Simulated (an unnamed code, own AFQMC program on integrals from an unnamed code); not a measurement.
# CH3Si+ (singlet): AFQMC on the coupled-cluster ladder, cc-pVDZ, part 2 of 3

unnamed code, Gaussian basis, and an in-house AFQMC program on its integrals; all values are calculated; cc-pVDZ, frozen cores. Earlier steps stand in the parts before.

## Step 13: B2PLYP (unrestricted)

File in.yaml:

```yaml
crystal:
  periodic: [false, false, false]
  atoms:
    - {symbol: Si, position_ang: [-0.002716, 0.000000, 0.492711]}
    - {symbol: C, position_ang: [0.023717, -0.000001, -1.396758]}
    - {symbol: H, position_ang: [0.630455, -1.216386, 1.069825]}
    - {symbol: H, position_ang: [0.630650, 1.216284, 1.069826]}
    - {symbol: H, position_ang: [-1.468051, 0.000117, 0.775218]}
basis:
  gaussian: {orbitals: cc-pVDZ}
total_charge: 1
magnetization: {spin_polarized: true, initial_magnetization: 0}
hamiltonian: {xc: {name: B2PLYP}}
correlation: {electrons: outside_noble_gas}
```

Command:

```bash
$ dft run in.yaml --threads 1 --pin off --events-out ev --progress --plain --max-ram 8192MiB --backend cpu
```

The program printed, cut to the lines that bear on the results:

```text
Functional definition: B2PLYP
  name "B2PLYP"
  cite "Grimme, J. Chem. Phys. 124, 034108 (2006) doi:10.1063/1.2148954"
  cite "Becke, Phys. Rev. A 38, 3098 (1988) doi:10.1103/PhysRevA.38.3098"
  cite "Lee, Yang & Parr, Phys. Rev. B 37, 785 (1988) doi:10.1103/PhysRevB.37.785"
[...]
444 factors; integrals over basis functions are off by at most 1.1e-3 eV
[...]
mean field -8941.57004999 eV, -328.5966385232 hartree, gradient 2.6e-7 eV, S^2 0.667326; 8 other end points of the search recorded, 0 dependent functions left out
6 core orbitals not correlated: weight in the atoms' cores, before any rotation towards them, 1.000 or more for the frozen orbitals, at most 0.000 for the correlated occupied ones
reference -8941.57017868 eV, -328.5966432526 hartree; 5, 5 occupied and 36, 36 virtual orbitals, 444 factors
second order -5.51005390 eV of doubles, -0.00000000 eV of singles
Total energy: -8943.05789323 eV, -328.6513157540 hartree
```

It took 5.5 s on 1 thread of AMD EPYC 7R13 (Zen 3), shared host.

From the report: ⟨S²⟩ of the determinant 0.667 (pure singlet: 0.00). The determinant of B2PLYP (⟨S²⟩ 0.67) is far from a pure spin state, so its energy mixes those of several spin states; that is harmless only where they are near-degenerate.

## Step 14: r2SCAN (unrestricted)

in.yaml: that of step 13 with these lines changed.

```diff
@@ -9,6 +9,5 @@
 basis:
-  gaussian: {orbitals: cc-pVDZ}
+  gaussian: {orbitals: def2-TZVP}
 total_charge: 1
 magnetization: {spin_polarized: true, initial_magnetization: 0}
-hamiltonian: {xc: {name: B2PLYP}}
-correlation: {electrons: outside_noble_gas}
+hamiltonian: {xc: {name: r2SCAN}}
```

The command is unchanged.

The program printed, cut to the lines that bear on the results:

```text
Functional definition: r2SCAN
  name "r2SCAN"
  cite "Furness, Kaplan, Ning, Perdew & Sun, J. Phys. Chem. Lett. 11, 8208 (2020) doi:10.1021/acs.jpclett.0c02405"
  cite "Furness, Kaplan, Ning, Perdew & Sun, J. Phys. Chem. Lett. 11, 9248 (2020) doi:10.1021/acs.jpclett.0c03077"
  parent r2scan
[...]
564 factors; their error is unknown
[...]
mean field -8946.88773545 eV, -328.7920598595 hartree, gradient 9.4e-6 eV, S^2 0.704020; 11 other end points of the search recorded, 0 dependent functions left out
reference -8946.88774904 eV, -328.7920603589 hartree; 11, 11 occupied and 75, 75 virtual orbitals, 564 factors
Total energy: -8946.88774904 eV, -328.7920603589 hartree
```

It took 19 s on 1 thread of AMD EPYC 7R13 (Zen 3), shared host.

From the report: ⟨S²⟩ of the determinant 0.704 (pure singlet: 0.00). The determinant of r2SCAN (⟨S²⟩ 0.70) is far from a pure spin state, so its energy mixes those of several spin states; that is harmless only where they are near-degenerate.

## Step 15: PBE0 (unrestricted)

in.yaml: that of step 14 with these lines changed.

```diff
@@ -12,2 +12,3 @@
 magnetization: {spin_polarized: true, initial_magnetization: 0}
-hamiltonian: {xc: {name: r2SCAN}}
+hamiltonian: {xc: {name: PBE0}}
+output: {orbitals: {seedname: orbitals}}
```

Same command.

The program printed, cut to the lines that bear on the results:

```text
Functional definition: PBE0
  name "PBE0"
  cite "Adamo & Barone, J. Chem. Phys. 110, 6158 (1999) doi:10.1063/1.478522"
  cite "Perdew, Burke & Ernzerhof, Phys. Rev. Lett. 77, 3865 (1996) doi:10.1103/PhysRevLett.77.3865"
  parent pbe
[...]
580 factors; their error is unknown
[...]
mean field -8943.51101567 eV, -328.6679676963 hartree, gradient 7.7e-6 eV, S^2 0.645570; 7 other end points of the search recorded, 0 dependent functions left out
reference -8943.51104520 eV, -328.6679687816 hartree; 11, 11 occupied and 75, 75 virtual orbitals, 580 factors
Total energy: -8943.51104520 eV, -328.6679687816 hartree
```

Wall time 7 s (1 thread of AMD EPYC 7R13 (Zen 3), shared host).

From the report: ⟨S²⟩ of the determinant 0.646 (pure singlet: 0.00). The determinant of PBE0 (⟨S²⟩ 0.65) is far from a pure spin state, so its energy mixes those of several spin states; that is harmless only where they are near-degenerate.

## Step 16: B3LYP (unrestricted)

in.yaml: that of step 15 with these lines changed.

```diff
@@ -12,3 +12,2 @@
 magnetization: {spin_polarized: true, initial_magnetization: 0}
-hamiltonian: {xc: {name: PBE0}}
-output: {orbitals: {seedname: orbitals}}
+hamiltonian: {xc: {name: B3LYP}}
```

Launched as before.

The program printed, cut to the lines that bear on the results:

```text
Functional definition: B3LYP
  name "B3LYP"
  cite "Stephens, Devlin, Chabalowski & Frisch, J. Phys. Chem. 98, 11623 (1994) doi:10.1021/j100096a001"
  cite "Becke, Phys. Rev. A 38, 3098 (1988) doi:10.1103/PhysRevA.38.3098"
  cite "Lee, Yang & Parr, Phys. Rev. B 37, 785 (1988) doi:10.1103/PhysRevB.37.785"
  cite "Vosko, Wilk & Nusair, Can. J. Phys. 58, 1200 (1980) doi:10.1139/p80-159"
[...]
573 factors; their error is unknown
[...]
mean field -8949.10184076 eV, -328.8734267289 hartree, gradient 9.9e-6 eV, S^2 0.577201; 7 other end points of the search recorded, 0 dependent functions left out
reference -8949.10207436 eV, -328.8734353135 hartree; 11, 11 occupied and 75, 75 virtual orbitals, 573 factors
Total energy: -8949.10207436 eV, -328.8734353135 hartree
```

Wall time 7 s (1 thread of AMD EPYC 7R13 (Zen 3), shared host).

From the report: ⟨S²⟩ of the determinant 0.577 (pure singlet: 0.00). The determinant of B3LYP (⟨S²⟩ 0.58) is far from a pure spin state, so its energy mixes those of several spin states; that is harmless only where they are near-degenerate.

## Step 17: wB97M-V (unrestricted)

in.yaml: that of step 16 with these lines changed.

```diff
@@ -12,2 +12,3 @@
 magnetization: {spin_polarized: true, initial_magnetization: 0}
-hamiltonian: {xc: {name: B3LYP}}
+hamiltonian: {xc: {name: wB97M-V}}
+output: {orbitals: {seedname: orbitals}}
```

Launched as before.

The program printed, cut to the lines that bear on the results:

```text
Functional definition: wB97M-V
  name "wB97M-V"
  cite "Mardirossian & Head-Gordon, J. Chem. Phys. 144, 214110 (2016) doi:10.1063/1.4952647"
  cite "Becke, J. Chem. Phys. 107, 8554 (1997) doi:10.1063/1.475007"
  cite "Vydrov & Van Voorhis, J. Chem. Phys. 133, 244103 (2010) doi:10.1063/1.3521275"
  # Of w^i u^j: cxij and so on, Table III.
[...]
  gx(w, u) = 1 - cx + cx01*u + cx10*w
[...]
      + integral(e_c_pw_mod_opposite_spin*gos(b97_w_opposite, b97_u_opposite)) + vv10(b, c)
564 factors; their error is unknown
154 factors; integrals over basis functions are off by at most 1.6e-5 eV
[...]
mean field -8946.99993815 eV, -328.7961832325 hartree, gradient 8.1e-6 eV, S^2 0.214624; 6 other end points of the search recorded, 0 dependent functions left out
reference -8946.99998197 eV, -328.7961848429 hartree; 11, 11 occupied and 75, 75 virtual orbitals, 564 factors
Total energy: -8946.99998197 eV, -328.7961848429 hartree
```

Run time: 24 s. Hardware: 1 thread of AMD EPYC 7R13 (Zen 3), shared host.

From the report: ⟨S²⟩ of the determinant 0.215 (pure singlet: 0.00).

## Step 18: B2PLYP (unrestricted)

in.yaml: that of step 17 with these lines changed.

```diff
@@ -12,3 +12,3 @@
 magnetization: {spin_polarized: true, initial_magnetization: 0}
-hamiltonian: {xc: {name: wB97M-V}}
-output: {orbitals: {seedname: orbitals}}
+hamiltonian: {xc: {name: B2PLYP}}
+correlation: {electrons: outside_noble_gas}
```

The command is unchanged.

The program printed, cut to the lines that bear on the results:

```text
Functional definition: B2PLYP
  name "B2PLYP"
  cite "Grimme, J. Chem. Phys. 124, 034108 (2006) doi:10.1063/1.2148954"
  cite "Becke, Phys. Rev. A 38, 3098 (1988) doi:10.1103/PhysRevA.38.3098"
  cite "Lee, Yang & Parr, Phys. Rev. B 37, 785 (1988) doi:10.1103/PhysRevB.37.785"
[...]
562 factors; integrals over basis functions are off by at most 1.2e-3 eV
[...]
mean field -8942.17554556 eV, -328.6188900751 hartree, gradient 1.7e-6 eV, S^2 0.691038; 8 other end points of the search recorded, 0 dependent functions left out
6 core orbitals not correlated: weight in the atoms' cores, before any rotation towards them, 1.000 or more for the frozen orbitals, at most 0.000 for the correlated occupied ones
reference -8942.17569519 eV, -328.6188955740 hartree; 5, 5 occupied and 75, 75 virtual orbitals, 562 factors
second order -6.38187427 eV of doubles, -0.00000000 eV of singles
Total energy: -8943.89880125 eV, -328.6822185534 hartree
```

Run time: 9 s. Hardware: 1 thread of AMD EPYC 7R13 (Zen 3), shared host.

From the report: ⟨S²⟩ of the determinant 0.691 (pure singlet: 0.00). The determinant of B2PLYP (⟨S²⟩ 0.69) is far from a pure spin state, so its energy mixes those of several spin states; that is harmless only where they are near-degenerate.

## Step 19: Phaseless AFQMC, CISD trial on RHF

It reads the integrals that the CCSD(T) run on this determinant wrote.

Command:

```bash
$ afqmc ham --method phaseless --trial cisd --walkers 4000 --populations 20 --least-time 60 --time-step 0.005 --steps-per-block 50 --equilibration-blocks 28 --max-blocks 4000 --target-error 0.00019 --factor-cut 1e-05 --seed 3778 --release-times 0.24,0.51,0.99,1.62,2.4 --release-step 0.03 --release-every 3 --taylor-order 6
```

The program printed:

```text
orbitals 41  electrons 5 5  factors 308 of 444
reference energy -328.01812859 Eh
CCSD correlation -0.22277835 Eh in 16 cycles, weight of the determinant in the CISD state 0.8373
energy of the start -328.240908 Eh
 block  time / (1/Eh)  mean weight  energy / Eh
     1     0.250  0.9997  -328.237448
     2     0.500  0.9999  -328.238327
     3     0.750  1.0002  -328.240121
     4     1.000  1.0000  -328.242174
     5     1.250  0.9999  -328.243371
     6     1.500  1.0002  -328.244621
     7     1.750  0.9998  -328.245535
     8     2.000  1.0001  -328.246254
     9     2.250  0.9999  -328.246858
    10     2.500  1.0000  -328.247334
    11     2.750  1.0000  -328.247212
    13     3.250  1.0001  -328.248100
    15     3.750  1.0000  -328.249319
    17     4.250  0.9998  -328.249211
    19     4.750  0.9998  -328.249585
    21     5.250  1.0001  -328.249906
    23     5.750  0.9997  -328.249334
    25     6.250  1.0001  -328.249767
    27     6.750  1.0001  -328.249951
    29     7.250  1.0000  -328.249368
    31     7.750  0.9999  -328.249528
    33     8.250  1.0000  -328.249779
    35     8.750  0.9999  -328.249989
    37     9.250  1.0003  -328.249532
    39     9.750  0.9999  -328.250318
    41    10.250  1.0001  -328.250312
    43    10.750  1.0001  -328.250354
    45    11.250  0.9999  -328.250772
    47    11.750  1.0002  -328.249812
    49    12.250  0.9997  -328.250346
    51    12.750  0.9999  -328.250146
    53    13.250  1.0001  -328.250060
    55    13.750  1.0003  -328.250291
    57    14.250  1.0000  -328.249868
    59    14.750  1.0002  -328.250939
    61    15.250  1.0000  -328.251286
    63    15.750  0.9999  -328.250552
    65    16.250  1.0000  -328.249452
    67    16.750  1.0000  -328.249284
    69    17.250  0.9997  -328.250139
    71    17.750  1.0000  -328.251292
    73    18.250  1.0002  -328.249620
    75    18.750  0.9997  -328.251151
    77    19.250  0.9999  -328.249913
    79    19.750  1.0003  -328.250699
    81    20.250  1.0000  -328.249014
    83    20.750  0.9999  -328.249382
    85    21.250  0.9999  -328.249106
    87    21.750  1.0000  -328.248881
error from the spread of 20 populations
released: time / (1/Eh)  energy / Eh  error  mean overlap
  0.24  -328.250630  0.000174  0.9957
  0.51  -328.250778  0.000183  0.9950
  0.99  -328.251087  0.000280  0.9932
  1.62  -328.251247  0.000247  0.9908
  2.40  -328.251110  0.000302  0.9919
energy -328.250068 +/- 0.000169 Eh
```

Energy -8932.1394 ± 0.0046 eV. Caveats: constraint bias not in the error.

## Step 20: Phaseless AFQMC, CISD trial on RHF (settings varied)

It reads the integrals that the CCSD(T) run on this determinant wrote.

Command:

```bash
$ afqmc ham --method phaseless --trial cisd --walkers 40 --populations 1 --least-time 40 --time-step 0.01 --steps-per-block 5 --equilibration-blocks 120 --max-blocks 1200 --target-error 0.00076 --factor-cut 1e-05 --seed 5431 --taylor-order 6
```

The program printed:

```text
orbitals 41  electrons 5 5  factors 308 of 444
reference energy -328.01812859 Eh
CCSD correlation -0.22277835 Eh in 16 cycles, weight of the determinant in the CISD state 0.8373
energy of the start -328.240908 Eh
 block  time / (1/Eh)  mean weight  energy / Eh
     1     0.050  0.9961  -328.239497
     2     0.100  1.0040  -328.238580
     3     0.150  0.9998  -328.238079
     4     0.200  0.9984  -328.237584
     5     0.250  0.9997  -328.237413
     6     0.300  1.0008  -328.237235
     7     0.350  0.9934  -328.237338
     8     0.400  0.9984  -328.237339
     9     0.450  1.0020  -328.238043
    10     0.500  0.9989  -328.238803
    34     1.700  1.0033  -328.247477
    67     3.350  1.0026  -328.257865
   100     5.000  0.9950  -328.242021
   133     6.650  1.0010  -328.246314
   166     8.300  0.9977  -328.243493
   199     9.950  1.0034  -328.253795
   232    11.600  0.9966  -328.244110
   265    13.250  0.9984  -328.244442
   298    14.900  1.0039  -328.250138
   331    16.550  0.9976  -328.238168
   364    18.200  1.0000  -328.241298
   397    19.850  1.0030  -328.245972
   430    21.500  0.9995  -328.246852
   463    23.150  1.0007  -328.260470
   496    24.800  0.9995  -328.239085
   529    26.450  1.0076  -328.257323
   562    28.100  1.0094  -328.266742
   595    29.750  1.0037  -328.255171
   628    31.400  0.9896  -328.250499
   661    33.050  0.9974  -328.239493
   694    34.700  1.0039  -328.254108
   727    36.350  1.0034  -328.248907
   760    38.000  1.0001  -328.249918
   793    39.650  1.0015  -328.255169
   826    41.300  1.0056  -328.249399
   859    42.950  1.0029  -328.259289
   892    44.600  0.9954  -328.257033
   925    46.250  1.0045  -328.253233
   958    47.900  1.0019  -328.253051
   991    49.550  1.0032  -328.243963
  1024    51.200  0.9979  -328.239263
  1057    52.850  0.9996  -328.249236
  1090    54.500  0.9985  -328.239645
  1123    56.150  0.9979  -328.245652
  1156    57.800  1.0031  -328.243726
  1189    59.450  1.0057  -328.242249
  1222    61.100  0.9954  -328.252633
  1255    62.750  0.9983  -328.255183
  1288    64.400  0.9999  -328.256499
blocks merged  error / Eh  count
     1  0.000198  1200
     2  0.000267  600
     4  0.000357  300
     8  0.000475  150
    16  0.000612  75
    32  0.000767  37
    64  0.000909  18
   128  0.001130  9
energy -328.248870 +/- 0.000909 Eh
```

Energy -8932.1068 ± 0.0247 eV. Caveats: constraint bias not in the error. The error still grows with block length (0.0209 to 0.0308 eV), so the bar may be too small.

## Step 21: UHF

in.yaml: that of step 18 with these lines changed.

```diff
@@ -9,6 +9,6 @@
 basis:
-  gaussian: {orbitals: def2-TZVP}
+  gaussian: {orbitals: cc-pVDZ}
 total_charge: 1
 magnetization: {spin_polarized: true, initial_magnetization: 0}
-hamiltonian: {xc: {name: B2PLYP}}
-correlation: {electrons: outside_noble_gas}
+hamiltonian: {xc: hf}
+output: {orbitals: {seedname: orbitals}}
```

Command:

```bash
$ dft run in.yaml --threads 1 --pin off --events-out ev --progress --plain --max-ram 24576MiB --backend cuda --devices 0, --max-vram 18GiB
```

The program printed, cut to the lines that bear on the results:

```text
Functional definition: HF
  name "HF"
  cite "Fock, Z. Phys. 61, 126 (1930) doi:10.1007/BF01340294"
  parent pbe
[...]
444 factors; integrals over basis functions are off by at most 1.1e-3 eV
[...]
mean field -8926.40552581 eV, -328.0393525386 hartree, gradient 2.8e-6 eV, S^2 0.774099; 7 other end points of the search recorded, 0 dependent functions left out
reference -8926.40552581 eV, -328.0393525386 hartree; 11, 11 occupied and 36, 36 virtual orbitals, 444 factors
Total energy: -8926.40552581 eV, -328.0393525386 hartree
```

Run time: 2 s. Hardware: 1 × NVIDIA H100 80GB HBM3 with 1 thread of AMD EPYC 7R13 (Zen 3), shared host.

From the report: ⟨S²⟩ of the determinant 0.774 (pure singlet: 0.00). The determinant of HF (⟨S²⟩ 0.77) is far from a pure spin state, so its energy mixes those of several spin states; that is harmless only where they are near-degenerate.

## Step 22: CCSD(T) on UHF

in.yaml: that of step 21 with these lines changed.

```diff
@@ -12,3 +12,2 @@
 magnetization: {spin_polarized: true, initial_magnetization: 0}
-hamiltonian: {xc: hf}
-output: {orbitals: {seedname: orbitals}}
+correlation: {method: ccsd_t, electrons: outside_noble_gas, hamiltonian_folder: ham}
```

Same command.

The program printed, cut to the lines that bear on the results:

```text
Functional definition: HF
  name "HF"
  cite "Fock, Z. Phys. 61, 126 (1930) doi:10.1007/BF01340294"
  parent pbe
[...]
444 factors; integrals over basis functions are off by at most 1.1e-3 eV
[...]
mean field -8926.40552581 eV, -328.0393525386 hartree, gradient 2.8e-6 eV, S^2 0.774099; 16 other end points of the search recorded, 0 dependent functions left out
[...]
reference -8926.40552581 eV, -328.0393525386 hartree; 5, 5 occupied and 36, 36 virtual orbitals, 444 factors
second order -4.07831900 eV of doubles, -0.00000000 eV of singles
cycle   1  -5.49206855 eV  change   -8.6e-7 eV  update   5.1e-6
[...]
cycle   9  -5.49205245 eV  change    3.3e-6 eV  update   1.4e-6
perturbative correction -0.17869900 eV, -0.0065670671 hartree
Total energy: -8932.07627726 eV, -328.2477488107 hartree
```

Run time: 4.2 s. Hardware: 1 × NVIDIA H100 80GB HBM3 with 1 thread of AMD EPYC 7R13 (Zen 3), shared host.

From the report: ⟨S²⟩ of the determinant 0.774 (pure singlet: 0.00); correlation -5.6708 eV; T1 0.082; largest double amplitude 0.07. The determinant of CCSD(T) (⟨S²⟩ 0.77) is far from a pure spin state, so its energy mixes those of several spin states; high orders of coupled cluster remove much of that, low ones don't.

This run also writes the integrals to the folder ham.

(Continued in part 3 of 3.)
